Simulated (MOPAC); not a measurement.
Input for MOPAC: PM6 on C2H4 (SMILES C=C), a point of a bond scan (R = 2.925 Å).

```
PM6 1SCF PRECISE CHARGE=0 THREADS=1
C2H4

C     -0.66203009 1    -0.00497945 1    -0.01848744 1
C      0.66203009 1     0.00497945 1     0.01848744 1
H     -2.22035170 1     2.47023102 1     0.01036020 1
H     -1.22384631 1    -0.93029085 1    -0.06097800 1
H      1.23918624 1    -0.91176517 1     0.00780313 1
H      1.22384631 1     0.93029085 1     0.06097800 1
```

The log:

```
*******************************************************************************
 **                                                                           **
 **                              MOPAC v23.2.5                                **
 **                                                                           **
 *******************************************************************************
 ** MOPAC's Digital Object Identifier: https://doi.org/10.5281/zenodo.6511958 **
 **                                                                           **
 ** Please cite the open-source release paper for use of this MOPAC version:  **
 ** J. E. Moussa and J. J. P. Stewart (2026)                                  **
 ** MOPAC: An open-source semiempirical molecular orbital program             **
 ** J. Open Source Softw., 11(119), 8025, https://doi.org/10.21105/joss.08025 **
 *******************************************************************************

                              PM6 CALCULATION RESULTS

 *******************************************************************************
 *  PM6        - The PM6 Hamiltonian to be used
 *
 *
 *
 *                 CHARGE ON SYSTEM = 0
 *
 *
 *
 *  PRECISE    - TIGHTER CRITERIA TO BE USED
 *  1SCF       - DO 1 SCF AND THEN STOP
 *  THREADS=1  - MULTI-THREADING NOT USED
 *  T=         - A TIME OF 172800.0 SECONDS REQUESTED
 *  DUMP=N     - RESTART FILE WRITTEN EVERY 7200.0 SECONDS REQUESTED
 *******************************************************************************
PM6 1SCF PRECISE CHARGE=0 THREADS=1
 C2H4

   ATOM   CHEMICAL          X               Y               Z
  NUMBER   SYMBOL      (ANGSTROMS)     (ANGSTROMS)     (ANGSTROMS)

     1       C         -0.66203009  *  -0.00497945  *  -0.01848744  *
     2       C          0.66203009  *   0.00497945  *   0.01848744  *
     3       H         -2.22035170  *   2.47023102  *   0.01036020  *
     4       H         -1.22384631  *  -0.93029085  *  -0.06097800  *
     5       H          1.23918624  *  -0.91176517  *   0.00780313  *
     6       H          1.22384631  *   0.93029085  *   0.06097800  *



          CARTESIAN COORDINATES

    NO.       ATOM           X           Y           Z

     1         C         -0.6620     -0.0050     -0.0185
     2         C          0.6620      0.0050      0.0185
     3         H         -2.2204      2.4702      0.0104
     4         H         -1.2238     -0.9303     -0.0610
     5         H          1.2392     -0.9118      0.0078
     6         H          1.2238      0.9303      0.0610

 General Reference for PM6:
 "Optimization of Parameters for Semiempirical Methods V: Modification of NDDO Approximations
 and Application to 70 Elements", J. J. P. Stewart, J. Mol. Mod., 13, 1173-1213 (2007)
 URL: https://link.springer.com/article/10.1007/s00894-007-0233-4

           Empirical Formula: C2 H4  =     6 atoms



      MOLECULAR POINT GROUP   :   Cs


      RHF CALCULATION, NO. OF DOUBLY OCCUPIED LEVELS = 6


 -------------------------------------------------------------------------------
 PM6 1SCF PRECISE CHARGE=0 THREADS=1
 C2H4



     1SCF WAS SPECIFIED, SO BFGS WAS NOT USED
     SCF FIELD WAS ACHIEVED


                              PM6 CALCULATION
                                                       MOPAC v23.2.5 Linux




          FINAL HEAT OF FORMATION =        194.52649 KCAL/MOL =     813.89884 KJ/MOL


          COSMO AREA              =         85.80 SQUARE ANGSTROMS
          COSMO VOLUME            =         62.96 CUBIC ANGSTROMS

          IONIZATION POTENTIAL    =          7.306360 EV
          HOMO LUMO ENERGIES (EV) =         -7.306 -1.880
          NO. OF FILLED LEVELS    =          6
          MOLECULAR WEIGHT        =         28.0536         POINT GROUP:  Cs

          MOLECULAR DIMENSIONS (Angstroms)

            Atom       Atom       Distance
            H     5    H     3     4.83801
            H     6    H     4     3.04396
            C     2    C     1     0.00000


          SCF CALCULATIONS        =          1





   ATOM   CHEMICAL          X               Y               Z
  NUMBER   SYMBOL      (ANGSTROMS)     (ANGSTROMS)     (ANGSTROMS)

     1       C         -0.66203009  *  -0.00497945  *  -0.01848744  *
     2       C          0.66203009  *   0.00497945  *   0.01848744  *
     3       H         -2.22035170  *   2.47023102  *   0.01036020  *
     4       H         -1.22384631  *  -0.93029085  *  -0.06097800  *
     5       H          1.23918624  *  -0.91176517  *   0.00780313  *
     6       H          1.22384631  *   0.93029085  *   0.06097800  *

                             CARTESIAN COORDINATES

   1    C       -0.662030090    -0.004979450    -0.018487440
   2    C        0.662030090     0.004979450     0.018487440
   3    H       -2.220351700     2.470231020     0.010360200
   4    H       -1.223846310    -0.930290850    -0.060978000
   5    H        1.239186240    -0.911765170     0.007803130
   6    H        1.223846310     0.930290850     0.060978000


           Empirical Formula: C2 H4  =     6 atoms



      MOLECULAR POINT GROUP   :   Cs


                  EIGENVALUES
 -25.57092 -18.83880 -14.82280 -13.01645 -10.05751  -7.30636  -1.88036   1.83711
   6.06637   6.40079   6.85802   7.03788


              NET ATOMIC CHARGES AND DIPOLE CONTRIBUTIONS

  ATOM NO.   TYPE          CHARGE      No. of ELECS.   s-Pop       p-Pop
    1          C          -0.182938        4.1829     1.26141     2.92153
    2          C          -0.421604        4.4216     1.11884     3.30276
    3          H           0.159824        0.8402     0.84018
    4          H           0.126109        0.8739     0.87389
    5          H           0.161341        0.8387     0.83866
    6          H           0.157268        0.8427     0.84273
 DIPOLE           X         Y         Z       TOTAL
 POINT-CHG.    -1.320     1.323     0.002     1.869
 HYBRID         0.349    -0.380    -0.001     0.516
 SUM           -0.971     0.944     0.001     1.354


          ATOMIC ORBITAL ELECTRON POPULATIONS

     Atom    s        px        py        pz
    1  C   1.26141   1.01827   1.02817   0.87508
    2  C   1.11884   1.05304   1.12461   1.12512
    3  H   0.84018
    4  H   0.87389
    5  H   0.83866
    6  H   0.84273

 **********************
 *                    *
 * JOB ENDED NORMALLY *
 *                    *
 **********************




 == MOPAC DONE ==
```

The run finished.

Cost: roughly 0.020 core-seconds.
